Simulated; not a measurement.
According to DFT-r²SCAN with PAW potentials, RbCl in the rock salt structure (Fm-3m) relaxes to a = 6.615 Å. Rb has 6 nearest neighbours from 3.31 Å (octahedral); Cl has 6 nearest neighbours from 3.31 Å (octahedral). Its formation energy from the elements is -2.17 eV/atom, with no fitted shifts.

The Kohn–Sham gap is 5.55 eV (direct). The valence maximum lies at Γ and the conduction minimum at Γ. The screened hybrid HSE06 puts the gap at 6.24 eV. Gap from r²SCAN with spin–orbit coupling: 5.51 eV. Electrons at the band edge weigh 0.43 mₑ (isotropic).

The bulk modulus is 16.7 GPa. The relaxed-ion elastic constants in GPa are C11 = 40.2, C12 = 5.0, C44 = 4.8. The elastic constants imply a Debye temperature near 174 K. Perturbation theory gives ε∞ = 2.24. Letting the ions move raises it to ε0 = 4.83. Born charges are Rb +1.15, Cl -1.15 e. The phonon dispersion is stable (no imaginary branch). Without the LO–TO term the highest mode at Γ lies at 117 cm^-1. Bader charges are Rb +0.86, Cl -0.86 e.

Measured, for comparison: gap (eV) 8.50 [temperature not stated; as given in arXiv:cond-mat/9809176] against 5.55 (5.51 with spin–orbit coupling); HSE06 6.24; a (Å) 6.532 [0 K or low temperature; as given in Klaus Doll, Hermann Stoll, Physical review. B, Condensed matter (1998), arXiv:cond-mat/9801031] against 6.615; B₀ (GPa) 18.7 [0 K or low temperature; 4 K; as given in Klaus Doll, Hermann Stoll, Physical review. B, Condensed matter (1998), arXiv:cond-mat/9801031] against 16.7. The calculation is for a static lattice.

The r²SCAN relaxation kept the symmetry of its start. The references are the lowest solids computed at this level, not always the standard phases (solids in place of the gases). Scalar-relativistic: spin–orbit coupling is off unless named, which matters more the heavier the elements.

Potentials: the later of the program's two PAW sets.
